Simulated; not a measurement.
According to DFT-r²SCAN with PAW potentials, TiPbO$_{3}$ in the cubic perovskite structure (Pm-3m) relaxes to a = 3.935 Å. Pb has 12 nearest neighbours from 2.78 Å (cuboctahedral); Ti has 6 nearest neighbours from 1.97 Å (octahedral). Its formation energy from the elements is -2.49 eV/atom, with no fitted shifts.

The Kohn–Sham gap is 1.92 eV (smallest direct gap 1.92 eV). The valence maximum lies at X and the conduction minimum at Γ. The screened hybrid HSE06 puts the gap at 2.72 eV. Gap from r²SCAN with spin–orbit coupling: 1.88 eV. The hole mass is 0.24, 0.76, 0.76 mₑ (principal values).

The bulk modulus is 193 GPa. The relaxed-ion elastic constants in GPa are C11 = 320, C12 = 129, C44 = 109. The elastic constants imply a Debye temperature near 509 K. Perturbation theory gives ε∞ = 7.59. Born charges are Pb +3.87, Ti +7.09, O -3.65 e. The phonon dispersion is unstable, down to 174i cm⁻¹. Without the LO–TO term the highest mode at Γ lies at 485 cm^-1. Bader charges are Pb +1.45, Ti +2.35, O -1.27 e.

Measured, for comparison: a (Å) 3.930 [0 K or low temperature; 0 K; as given in D. I. Bilc, R. Orlando, R. Shaltaf et al., Physical Review B (2008), arXiv:0805.0753] against 3.935. The calculation is for a static lattice.

This is a known high-temperature phase of the composition, computed here at zero pressure and temperature. The r²SCAN relaxation kept the symmetry of its start. The run is not spin-polarised. The references are the lowest solids computed at this level, not always the standard phases (solids in place of the gases). Spin–orbit coupling is left out wherever it is not named.

Potentials: the later of the program's two PAW sets.
